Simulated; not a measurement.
MgTe (wurtzite, space group No. 186), PBE in a plane-wave PAW code, all energies at zero smearing, with the estimated change up to a 700 eV cutoff added, with one set of potentials and settings (totals compare only within such a set). Cell of 4 atoms (2 Mg, 2 Te): -17811.053 eV.

```json
[
 {"element": "Mg", "reference phase": "P6_3/mmc, 2 atoms in the cell", "E (eV/atom)": "-1923.8026"},
 {"element": "Te", "reference phase": "P3_221, 3 atoms in the cell", "E (eV/atom)": "-6979.9590"}
]
```

Formation energy per atom, worked out: (-17811.053 − 2×(-1923.8026) − 2×(-6979.9590))/4 = -0.882 eV/atom (-85 kJ per mol of atoms), at 0 K, without zero-point energy or fitted corrections.

Measured, for comparison: ΔH_f (eV/atom) -1.08 [room temperature; 298 K; as given in Yubo Zhang, Daniil A. Kitchaev, Julia Yang et al., npj Computational Materials (2018), doi:10.1038/s41524-018-0065-z] against -0.88. The calculation is for a static lattice.

Space group P6_3mc (wurtzite). Symmetry was held in the PBE relaxation. The references are the lowest solids computed at this level, not always the standard phases. Scalar-relativistic: spin–orbit coupling is off unless named, which matters more the heavier the elements.

Potentials: the later of the program's two PAW sets.
